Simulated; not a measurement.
# H₂O+ (doublet): correlated methods under varied settings at distance O1–H2 = 2.259 Å, part 2 of 3

Gaussian basis; the settings change from run to run.

### 4 MRCISD+Q(relaxed)(3,8)/6-31G

Input file in.yaml:

```yaml
crystal:
  periodic: [false, false, false]
  atoms:
    - {symbol: O, position_ang: [0.000000, -0.105000, 0.057448]}
    - {symbol: H, position_ang: [0.000000, 1.194335, -1.790473]}
    - {symbol: H, position_ang: [0.000000, 0.472371, 0.878588]}
basis:
  gaussian: {orbitals: 6-31G}
total_charge: 1
magnetization: {spin_polarized: false, initial_magnetization: 1}
correlation: {method: fic_mrcisd_q_relaxed, electrons: outside_noble_gas, active_space: {window: {electrons: 3, orbitals: 8}, states: [{multiplicity: 2, weights: [1, 0.5, 1, 0.5]}, {multiplicity: 4, weights: [1]}], root: 1}}
accuracy: high
```

The run is started by

```console
dft run in.yaml --threads 1 --pin off --events-out ev --progress --plain --max-ram 2393MiB
```

What it wrote:

```text
Functional definition: HF
  name "HF"
  cite "Fock, Z. Phys. 61, 126 (1930) doi:10.1007/BF01340294"
  parent pbe
  exchange = exact_x
  correlation = 0
224 factors; integrals over basis functions are off by at most 3.7e-9 eV
mean field evaluation 1: about -2047.8802 eV, gradient 4.4e1 eV
mean field evaluation 2: about -2047.8899 eV, gradient 4.4e1 eV
mean field evaluation 4: about -2051.2871 eV, gradient 1.5e1 eV
mean field evaluation 8: about -2052.1306 eV, gradient 6.1e-1 eV
mean field evaluation 16: about -2052.1322 eV, gradient 7.9e-8 eV
mean field evaluation 32: about -2049.1307 eV, gradient 1.4e-3 eV
mean field evaluation 64: about -2051.4030 eV, gradient 5.9e-3 eV
mean field evaluation 96: about -2052.1322 eV, gradient 7.9e-8 eV
mean field -2052.13223830 eV, -75.4144687724 hartree, gradient 7.9e-8 eV, S^2 0.750000; 10 other end points of the search recorded, 0 dependent functions left out
reference -2052.13223830 eV, -75.4144687724 hartree; 5, 4 occupied and 8, 9 virtual orbitals, 224 factors
state -2053.63639418 eV, -75.4697454812 hartree
state -2051.70817264 eV, -75.3988846469 hartree
state -2051.04058886 eV, -75.3743513955 hartree
state -2049.95041950 eV, -75.3342884102 hartree
contracted CI cycle   1: correlation 0.00000000 eV, 0.0000000000 hartree, residual 1.29e1 eV
contracted CI cycle   2: correlation -1.87739761 eV, -0.0689930895 hartree, residual 3.19e0 eV
contracted CI cycle   3: correlation -2.04606063 eV, -0.0751913414 hartree, residual 1.51e0 eV
contracted CI cycle   4: correlation -2.08307828 eV, -0.0765517148 hartree, residual 6.47e-1 eV
contracted CI cycle   5: correlation -2.09224495 eV, -0.0768885838 hartree, residual 3.90e-1 eV
contracted CI cycle   6: correlation -2.09512558 eV, -0.0769944450 hartree, residual 1.73e-1 eV
contracted CI cycle   7: correlation -2.09563319 eV, -0.0770130994 hartree, residual 1.02e-1 eV
contracted CI cycle   8: correlation -2.09581627 eV, -0.0770198272 hartree, residual 5.46e-2 eV
contracted CI cycle   9: correlation -2.09587080 eV, -0.0770218311 hartree, residual 2.29e-2 eV
contracted CI cycle  10: correlation -2.09588069 eV, -0.0770221946 hartree, residual 1.14e-2 eV
contracted CI cycle  11: correlation -2.09588318 eV, -0.0770222863 hartree, residual 4.93e-3 eV
contracted CI cycle  12: correlation -2.09588358 eV, -0.0770223008 hartree, residual 1.98e-3 eV
contracted CI cycle  13: correlation -2.09588363 eV, -0.0770223029 hartree, residual 8.68e-4 eV
contracted CI cycle  14: correlation -2.09588365 eV, -0.0770223034 hartree, residual 3.71e-4 eV
contracted CI cycle  15: correlation -2.09588365 eV, -0.0770223035 hartree, residual 1.28e-4 eV
contracted CI cycle  16: correlation -2.09588365 eV, -0.0770223035 hartree, residual 4.53e-5 eV
contracted CI cycle  17: correlation -2.09588365 eV, -0.0770223035 hartree, residual 2.23e-5 eV
contracted CI cycle  18: correlation -2.09588365 eV, -0.0770223035 hartree, residual 9.17e-6 eV
contracted CI cycle  19: correlation -2.09588365 eV, -0.0770223035 hartree, residual 3.53e-6 eV
state -2053.63639418 eV, -75.4697454812 hartree; corrected -2055.80580390 eV, -75.5494698179 hartree
contracted CI cycle   1: correlation -0.00000000 eV, -0.0000000000 hartree, residual 1.37e1 eV
contracted CI cycle   2: correlation -2.15792885 eV, -0.0793024226 hartree, residual 3.44e0 eV
contracted CI cycle   3: correlation -2.38654114 eV, -0.0877037691 hartree, residual 1.88e0 eV
contracted CI cycle   4: correlation -2.45879725 eV, -0.0903591322 hartree, residual 1.00e0 eV
contracted CI cycle   5: correlation -2.48205263 eV, -0.0912137519 hartree, residual 6.20e-1 eV
contracted CI cycle   6: correlation -2.49076407 eV, -0.0915338913 hartree, residual 3.56e-1 eV
contracted CI cycle   7: correlation -2.49375620 eV, -0.0916438501 hartree, residual 2.15e-1 eV
contracted CI cycle   8: correlation -2.49472116 eV, -0.0916793115 hartree, residual 1.14e-1 eV
contracted CI cycle   9: correlation -2.49495887 eV, -0.0916880472 hartree, residual 6.47e-2 eV
contracted CI cycle  10: correlation -2.49503743 eV, -0.0916909345 hartree, residual 3.79e-2 eV
contracted CI cycle  11: correlation -2.49506080 eV, -0.0916917933 hartree, residual 1.62e-2 eV
contracted CI cycle  12: correlation -2.49506513 eV, -0.0916919523 hartree, residual 7.43e-3 eV
contracted CI cycle  13: correlation -2.49506618 eV, -0.0916919908 hartree, residual 3.58e-3 eV
contracted CI cycle  14: correlation -2.49506637 eV, -0.0916919978 hartree, residual 1.73e-3 eV
contracted CI cycle  15: correlation -2.49506642 eV, -0.0916919998 hartree, residual 7.81e-4 eV
contracted CI cycle  16: correlation -2.49506643 eV, -0.0916920002 hartree, residual 4.00e-4 eV
contracted CI cycle  17: correlation -2.49506643 eV, -0.0916920002 hartree, residual 1.90e-4 eV
contracted CI cycle  18: correlation -2.49506644 eV, -0.0916920003 hartree, residual 9.46e-5 eV
contracted CI cycle  19: correlation -2.49506644 eV, -0.0916920003 hartree, residual 4.41e-5 eV
contracted CI cycle  20: correlation -2.49506644 eV, -0.0916920003 hartree, residual 2.26e-5 eV
contracted CI cycle  21: correlation -2.49506644 eV, -0.0916920003 hartree, residual 9.95e-6 eV
contracted CI cycle  22: correlation -2.49506644 eV, -0.0916920003 hartree, residual 6.05e-6 eV
contracted CI cycle  23: correlation -2.49506644 eV, -0.0916920003 hartree, residual 3.17e-6 eV
contracted CI cycle  24: correlation -2.49506644 eV, -0.0916920003 hartree, residual 1.49e-6 eV
contracted CI cycle  25: correlation -2.49506644 eV, -0.0916920003 hartree, residual 6.13e-7 eV
state -2051.70817264 eV, -75.3988846469 hartree; corrected -2054.37415331 eV, -75.4968576295 hartree
contracted CI cycle   1: correlation -0.00000000 eV, -0.0000000000 hartree, residual 1.29e1 eV
contracted CI cycle   2: correlation -1.84888788 eV, -0.0679453764 hartree, residual 3.14e0 eV
contracted CI cycle   3: correlation -2.05306691 eV, -0.0754488175 hartree, residual 2.91e0 eV
contracted CI cycle   4: correlation -2.28898993 eV, -0.0841188285 hartree, residual 3.13e0 eV
contracted CI cycle   5: correlation -1.84744562 eV, -0.0678923743 hartree, residual 3.10e0 eV
contracted CI cycle   6: correlation -1.99293776 eV, -0.0732391119 hartree, residual 1.66e0 eV
contracted CI cycle   7: correlation -2.04033771 eV, -0.0749810278 hartree, residual 1.04e0 eV
contracted CI cycle   8: correlation -2.06443307 eV, -0.0758665160 hartree, residual 5.76e-1 eV
contracted CI cycle   9: correlation -2.07072713 eV, -0.0760978185 hartree, residual 4.37e-1 eV
contracted CI cycle  10: correlation -2.07515318 eV, -0.0762604728 hartree, residual 2.92e-1 eV
contracted CI cycle  11: correlation -2.07888575 eV, -0.0763976420 hartree, residual 4.59e-1 eV
contracted CI cycle  12: correlation -2.06738585 eV, -0.0759750287 hartree, residual 1.03e0 eV
contracted CI cycle  13: correlation -2.07493795 eV, -0.0762525633 hartree, residual 2.01e-1 eV
contracted CI cycle  14: correlation -2.07566183 eV, -0.0762791654 hartree, residual 9.11e-2 eV
contracted CI cycle  15: correlation -2.07587830 eV, -0.0762871205 hartree, residual 8.02e-2 eV
contracted CI cycle  16: correlation -2.07603331 eV, -0.0762928168 hartree, residual 4.73e-2 eV
contracted CI cycle  17: correlation -2.07606830 eV, -0.0762941028 hartree, residual 2.97e-2 eV
contracted CI cycle  18: correlation -2.07608365 eV, -0.0762946669 hartree, residual 1.61e-2 eV
contracted CI cycle  19: correlation -2.07611353 eV, -0.0762957649 hartree, residual 5.66e-2 eV
contracted CI cycle  20: correlation -2.07606939 eV, -0.0762941430 hartree, residual 3.29e-2 eV
contracted CI cycle  21: correlation -2.07607973 eV, -0.0762945229 hartree, residual 9.36e-3 eV
contracted CI cycle  22: correlation -2.07608115 eV, -0.0762945750 hartree, residual 4.17e-3 eV
contracted CI cycle  23: correlation -2.07608139 eV, -0.0762945838 hartree, residual 2.18e-3 eV
contracted CI cycle  24: correlation -2.07608149 eV, -0.0762945874 hartree, residual 1.09e-3 eV
contracted CI cycle  25: correlation -2.07608152 eV, -0.0762945885 hartree, residual 7.83e-4 eV
contracted CI cycle  26: correlation -2.07608155 eV, -0.0762945897 hartree, residual 1.62e-3 eV
contracted CI cycle  27: correlation -2.07608149 eV, -0.0762945875 hartree, residual 1.27e-3 eV
contracted CI cycle  28: correlation -2.07608151 eV, -0.0762945882 hartree, residual 4.50e-4 eV
contracted CI cycle  29: correlation -2.07608151 eV, -0.0762945884 hartree, residual 2.88e-4 eV
contracted CI cycle  30: correlation -2.07608151 eV, -0.0762945884 hartree, residual 1.43e-4 eV
contracted CI cycle  31: correlation -2.07608151 eV, -0.0762945884 hartree, residual 1.11e-4 eV
contracted CI cycle  32: correlation -2.07608152 eV, -0.0762945885 hartree, residual 6.85e-5 eV
contracted CI cycle  33: correlation -2.07608152 eV, -0.0762945885 hartree, residual 7.36e-5 eV
contracted CI cycle  34: correlation -2.07608152 eV, -0.0762945885 hartree, residual 6.89e-4 eV
contracted CI cycle  35: correlation -2.07608152 eV, -0.0762945885 hartree, residual 6.28e-5 eV
contracted CI cycle  36: correlation -2.07608152 eV, -0.0762945885 hartree, residual 2.96e-5 eV
contracted CI cycle  37: correlation -2.07608152 eV, -0.0762945885 hartree, residual 1.88e-5 eV
contracted CI cycle  38: correlation -2.07608152 eV, -0.0762945885 hartree, residual 9.82e-6 eV
contracted CI cycle  39: correlation -2.07608152 eV, -0.0762945885 hartree, residual 5.50e-6 eV
contracted CI cycle  40: correlation -2.07608152 eV, -0.0762945885 hartree, residual 3.67e-6 eV
contracted CI cycle  41: correlation -2.07608152 eV, -0.0762945885 hartree, residual 1.29e-5 eV
contracted CI cycle  42: correlation -2.07608152 eV, -0.0762945885 hartree, residual 4.89e-6 eV
contracted CI cycle  43: correlation -2.07608152 eV, -0.0762945885 hartree, residual 1.76e-6 eV
contracted CI cycle  44: correlation -2.07608152 eV, -0.0762945885 hartree, residual 7.87e-7 eV
contracted CI cycle  45: correlation -2.07608152 eV, -0.0762945885 hartree, residual 4.36e-7 eV
state -2051.04058886 eV, -75.3743513955 hartree; corrected -2053.20158063 eV, -75.4537663781 hartree
contracted CI cycle   1: correlation 0.00000000 eV, 0.0000000000 hartree, residual 1.28e1 eV
contracted CI cycle   2: correlation -1.78927182 eV, -0.0657545266 hartree, residual 3.15e0 eV
contracted CI cycle   3: correlation -2.05012467 eV, -0.0753406920 hartree, residual 3.96e0 eV
contracted CI cycle   4: correlation -2.65735583 eV, -0.0976560257 hartree, residual 5.02e0 eV
contracted CI cycle   5: correlation -1.64028558 eV, -0.0602793831 hartree, residual 3.46e0 eV
contracted CI cycle   6: correlation -1.77161118 eV, -0.0651055102 hartree, residual 2.02e0 eV
contracted CI cycle   7: correlation -1.83453309 eV, -0.0674178477 hartree, residual 1.05e0 eV
contracted CI cycle   8: correlation -1.87997669 eV, -0.0690878692 hartree, residual 2.37e0 eV
contracted CI cycle   9: correlation -1.77489198 eV, -0.0652260771 hartree, residual 2.14e0 eV
contracted CI cycle  10: correlation -1.82286264 eV, -0.0669889663 hartree, residual 8.81e-1 eV
contracted CI cycle  11: correlation -1.83564884 eV, -0.0674588507 hartree, residual 5.65e-1 eV
contracted CI cycle  12: correlation -1.84284243 eV, -0.0677232100 hartree, residual 6.17e-1 eV
contracted CI cycle  13: correlation -1.85634525 eV, -0.0682194295 hartree, residual 1.10e0 eV
contracted CI cycle  14: correlation -1.82998967 eV, -0.0672508800 hartree, residual 8.82e-1 eV
contracted CI cycle  15: correlation -1.84126657 eV, -0.0676652985 hartree, residual 6.12e-1 eV
contracted CI cycle  16: correlation -1.84728219 eV, -0.0678863683 hartree, residual 3.89e-1 eV
contracted CI cycle  17: correlation -1.85013373 eV, -0.0679911603 hartree, residual 3.27e-1 eV
contracted CI cycle  18: correlation -1.85206399 eV, -0.0680620963 hartree, residual 2.68e-1 eV
contracted CI cycle  19: correlation -1.85909918 eV, -0.0683206346 hartree, residual 1.07e0 eV
contracted CI cycle  20: correlation -1.84958961 eV, -0.0679711646 hartree, residual 4.24e-1 eV
contracted CI cycle  21: correlation -1.85145508 eV, -0.0680397193 hartree, residual 2.27e-1 eV
contracted CI cycle  22: correlation -1.85241707 eV, -0.0680750716 hartree, residual 1.48e-1 eV
contracted CI cycle  23: correlation -1.85285976 eV, -0.0680913403 hartree, residual 1.06e-1 eV
contracted CI cycle  24: correlation -1.85328864 eV, -0.0681071014 hartree, residual 1.81e-1 eV
contracted CI cycle  25: correlation -1.85109051 eV, -0.0680263216 hartree, residual 6.79e-1 eV
contracted CI cycle  26: correlation -1.85282129 eV, -0.0680899267 hartree, residual 1.06e-1 eV
contracted CI cycle  27: correlation -1.85302542 eV, -0.0680974283 hartree, residual 6.97e-2 eV
contracted CI cycle  28: correlation -1.85311582 eV, -0.0681007504 hartree, residual 5.06e-2 eV
contracted CI cycle  29: correlation -1.85318148 eV, -0.0681031634 hartree, residual 6.08e-2 eV
contracted CI cycle  30: correlation -1.85333230 eV, -0.0681087056 hartree, residual 1.26e-1 eV
contracted CI cycle  31: correlation -1.85309896 eV, -0.0681001308 hartree, residual 7.22e-2 eV
contracted CI cycle  32: correlation -1.85316278 eV, -0.0681024759 hartree, residual 3.28e-2 eV
contracted CI cycle  33: correlation -1.85317690 eV, -0.0681029949 hartree, residual 2.26e-2 eV
contracted CI cycle  34: correlation -1.85318682 eV, -0.0681033593 hartree, residual 1.77e-2 eV
contracted CI cycle  35: correlation -1.85319785 eV, -0.0681037648 hartree, residual 2.15e-2 eV
contracted CI cycle  36: correlation -1.85317015 eV, -0.0681027471 hartree, residual 5.42e-2 eV
contracted CI cycle  37: correlation -1.85318577 eV, -0.0681033210 hartree, residual 1.22e-2 eV
contracted CI cycle  38: correlation -1.85318781 eV, -0.0681033958 hartree, residual 8.15e-3 eV
contracted CI cycle  39: correlation -1.85318883 eV, -0.0681034335 hartree, residual 5.19e-3 eV
contracted CI cycle  40: correlation -1.85318968 eV, -0.0681034647 hartree, residual 5.15e-3 eV
contracted CI cycle  41: correlation -1.85318616 eV, -0.0681033353 hartree, residual 3.10e-2 eV
contracted CI cycle  42: correlation -1.85318878 eV, -0.0681034316 hartree, residual 4.09e-3 eV
contracted CI cycle  43: correlation -1.85318904 eV, -0.0681034411 hartree, residual 2.29e-3 eV
contracted CI cycle  44: correlation -1.85318913 eV, -0.0681034444 hartree, residual 1.47e-3 eV
contracted CI cycle  45: correlation -1.85318921 eV, -0.0681034472 hartree, residual 2.08e-3 eV
contracted CI cycle  46: correlation -1.85318476 eV, -0.0681032837 hartree, residual 1.10e-1 eV
contracted CI cycle  47: correlation -1.85318912 eV, -0.0681034439 hartree, residual 1.65e-3 eV
contracted CI cycle  48: correlation -1.85318916 eV, -0.0681034456 hartree, residual 1.20e-3 eV
contracted CI cycle  49: correlation -1.85318919 eV, -0.0681034468 hartree, residual 8.95e-4 eV
contracted CI cycle  50: correlation -1.85318921 eV, -0.0681034474 hartree, residual 1.05e-3 eV
contracted CI cycle  51: correlation -1.85318924 eV, -0.0681034485 hartree, residual 1.46e-3 eV
contracted CI cycle  52: correlation -1.85318919 eV, -0.0681034465 hartree, residual 1.35e-3 eV
contracted CI cycle  53: correlation -1.85318921 eV, -0.0681034473 hartree, residual 7.50e-4 eV
contracted CI cycle  54: correlation -1.85318922 eV, -0.0681034476 hartree, residual 4.76e-4 eV
contracted CI cycle  55: correlation -1.85318922 eV, -0.0681034478 hartree, residual 4.51e-4 eV
contracted CI cycle  56: correlation -1.85318923 eV, -0.0681034479 hartree, residual 3.74e-4 eV
contracted CI cycle  57: correlation -1.85318920 eV, -0.0681034471 hartree, residual 2.02e-3 eV
contracted CI cycle  58: correlation -1.85318922 eV, -0.0681034478 hartree, residual 3.93e-4 eV
contracted CI cycle  59: correlation -1.85318922 eV, -0.0681034478 hartree, residual 2.30e-4 eV
contracted CI cycle  60: correlation -1.85318923 eV, -0.0681034479 hartree, residual 1.87e-4 eV
contracted CI cycle  61: correlation -1.85318923 eV, -0.0681034479 hartree, residual 1.56e-4 eV
contracted CI cycle  62: correlation -1.85318923 eV, -0.0681034480 hartree, residual 6.17e-4 eV
contracted CI cycle  63: correlation -1.85318922 eV, -0.0681034479 hartree, residual 2.72e-4 eV
contracted CI cycle  64: correlation -1.85318923 eV, -0.0681034479 hartree, residual 1.07e-4 eV
contracted CI cycle  65: correlation -1.85318923 eV, -0.0681034479 hartree, residual 6.24e-5 eV
contracted CI cycle  66: correlation -1.85318923 eV, -0.0681034479 hartree, residual 4.26e-5 eV
contracted CI cycle  67: correlation -1.85318923 eV, -0.0681034479 hartree, residual 9.36e-5 eV
contracted CI cycle  68: correlation -1.85318923 eV, -0.0681034479 hartree, residual 5.89e-5 eV
contracted CI cycle  69: correlation -1.85318923 eV, -0.0681034479 hartree, residual 2.35e-5 eV
contracted CI cycle  70: correlation -1.85318923 eV, -0.0681034479 hartree, residual 9.79e-6 eV
contracted CI cycle  71: correlation -1.85318923 eV, -0.0681034479 hartree, residual 1.11e-5 eV
contracted CI cycle  72: correlation -1.85318923 eV, -0.0681034479 hartree, residual 5.30e-5 eV
contracted CI cycle  73: correlation -1.85318923 eV, -0.0681034479 hartree, residual 9.60e-6 eV
contracted CI cycle  74: correlation -1.85318923 eV, -0.0681034479 hartree, residual 7.29e-6 eV
contracted CI cycle  75: correlation -1.85318923 eV, -0.0681034479 hartree, residual 5.07e-6 eV
contracted CI cycle  76: correlation -1.85318923 eV, -0.0681034479 hartree, residual 5.77e-6 eV
contracted CI cycle  77: correlation -1.85318923 eV, -0.0681034479 hartree, residual 7.48e-6 eV
contracted CI cycle  78: correlation -1.85318923 eV, -0.0681034479 hartree, residual 1.05e-5 eV
contracted CI cycle  79: correlation -1.85318923 eV, -0.0681034479 hartree, residual 4.19e-6 eV
contracted CI cycle  80: correlation -1.85318923 eV, -0.0681034479 hartree, residual 2.63e-6 eV
contracted CI cycle  81: correlation -1.85318923 eV, -0.0681034479 hartree, residual 2.22e-6 eV
contracted CI cycle  82: correlation -1.85318923 eV, -0.0681034479 hartree, residual 2.44e-6 eV
contracted CI cycle  83: correlation -1.85318923 eV, -0.0681034479 hartree, residual 2.17e-5 eV
contracted CI cycle  84: correlation -1.85318923 eV, -0.0681034479 hartree, residual 3.24e-6 eV
contracted CI cycle  85: correlation -1.85318923 eV, -0.0681034479 hartree, residual 1.75e-6 eV
contracted CI cycle  86: correlation -1.85318923 eV, -0.0681034479 hartree, residual 1.07e-6 eV
contracted CI cycle  87: correlation -1.85318923 eV, -0.0681034479 hartree, residual 6.89e-7 eV
contracted CI cycle  88: correlation -1.85318923 eV, -0.0681034479 hartree, residual 2.33e-6 eV
contracted CI cycle  89: correlation -1.85318923 eV, -0.0681034479 hartree, residual 1.29e-6 eV
contracted CI cycle  90: correlation -1.85318923 eV, -0.0681034479 hartree, residual 5.26e-7 eV
contracted CI cycle  91: correlation -1.85318923 eV, -0.0681034479 hartree, residual 3.75e-7 eV
contracted CI cycle  92: correlation -1.85318923 eV, -0.0681034479 hartree, residual 3.44e-7 eV
contracted CI cycle  93: correlation -1.85318923 eV, -0.0681034479 hartree, residual 7.15e-7 eV
contracted CI cycle  94: correlation -1.85318923 eV, -0.0681034479 hartree, residual 1.06e-6 eV
contracted CI cycle  95: correlation -1.85318923 eV, -0.0681034479 hartree, residual 2.91e-7 eV
contracted CI cycle  96: correlation -1.85318923 eV, -0.0681034479 hartree, residual 1.85e-7 eV
contracted CI cycle  97: correlation -1.85318923 eV, -0.0681034479 hartree, residual 1.48e-7 eV
state -2049.95041950 eV, -75.3342884102 hartree; corrected -2051.86316968 eV, -75.4045806828 hartree
state -2052.73190872 eV, -75.4365062537 hartree
contracted CI cycle   1: correlation -0.00000000 eV, -0.0000000000 hartree, residual 1.24e1 eV
contracted CI cycle   2: correlation -1.71376087 eV, -0.0629795503 hartree, residual 3.01e0 eV
contracted CI cycle   3: correlation -1.84488464 eV, -0.0677982598 hartree, residual 1.19e0 eV
contracted CI cycle   4: correlation -1.86863604 eV, -0.0686711078 hartree, residual 4.11e-1 eV
contracted CI cycle   5: correlation -1.87121151 eV, -0.0687657545 hartree, residual 1.34e-1 eV
contracted CI cycle   6: correlation -1.87152000 eV, -0.0687770914 hartree, residual 4.34e-2 eV
contracted CI cycle   7: correlation -1.87155063 eV, -0.0687782169 hartree, residual 1.62e-2 eV
contracted CI cycle   8: correlation -1.87155507 eV, -0.0687783803 hartree, residual 6.41e-3 eV
contracted CI cycle   9: correlation -1.87155581 eV, -0.0687784075 hartree, residual 2.38e-3 eV
contracted CI cycle  10: correlation -1.87155595 eV, -0.0687784124 hartree, residual 1.32e-3 eV
contracted CI cycle  11: correlation -1.87155598 eV, -0.0687784138 hartree, residual 7.00e-4 eV
contracted CI cycle  12: correlation -1.87155599 eV, -0.0687784141 hartree, residual 2.83e-4 eV
contracted CI cycle  13: correlation -1.87155599 eV, -0.0687784142 hartree, residual 1.50e-4 eV
contracted CI cycle  14: correlation -1.87155599 eV, -0.0687784142 hartree, residual 9.49e-5 eV
contracted CI cycle  15: correlation -1.87155599 eV, -0.0687784142 hartree, residual 4.15e-5 eV
contracted CI cycle  16: correlation -1.87155599 eV, -0.0687784142 hartree, residual 1.20e-5 eV
contracted CI cycle  17: correlation -1.87155599 eV, -0.0687784142 hartree, residual 3.07e-6 eV
contracted CI cycle  18: correlation -1.87155599 eV, -0.0687784142 hartree, residual 1.19e-6 eV
state -2052.73190872 eV, -75.4365062537 hartree; corrected -2054.65402596 eV, -75.5071427594 hartree
WARN: 2 active orbitals are nearly empty or full. The corrections depend on them more than the energy does, and are more stable in an active space without them
Total energy: -2054.37415331 eV, -75.4968576295 hartree
```

Run time: 7 s. Hardware: 1 thread of AMD EPYC 9B45, shared host.

The report marks this result as in doubt.

(Continued in part 3 of 3.)
